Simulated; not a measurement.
SnS₂ (CdI2 type, P-3m1), DFT-PBE with PAW potentials, all energies at zero smearing, with the estimated change up to a 700 eV cutoff added, with one set of potentials and settings (totals compare only within such a set). Cell of 3 atoms (1 Sn, 2 S): -7829.488 eV.

```tsv
element	reference phase	E (eV/atom)
Sn	Fd-3m, 2 atoms in the cell	-6024.2128
S	Fddd, 32 atoms in the cell	-902.0599
```

Formation energy per atom, worked out: (-7829.488 − 1×(-6024.2128) − 2×(-902.0599))/3 = -0.385 eV/atom (-37 kJ per mol of atoms), at 0 K, without zero-point energy or fitted corrections.

Measured, for comparison: ΔH_f (eV/atom) -0.53 [room temperature; 298 K; as given in Yubo Zhang, Daniil A. Kitchaev, Julia Yang et al., npj Computational Materials (2018), doi:10.1038/s41524-018-0065-z] against -0.39. The calculation is for a static lattice.

The PBE relaxation kept the symmetry of its start. The volume lies over 15 % above that of the usual cell of this phase: another minimum, or an error of the functional. A crystal of weakly bound layers computed without a dispersion correction: the cell and the soft elastic constants depend strongly on that. The references are the lowest solids computed at this level, not always the standard phases. Spin–orbit coupling is left out wherever it is not named.

Potentials: the later of the program's two PAW sets.
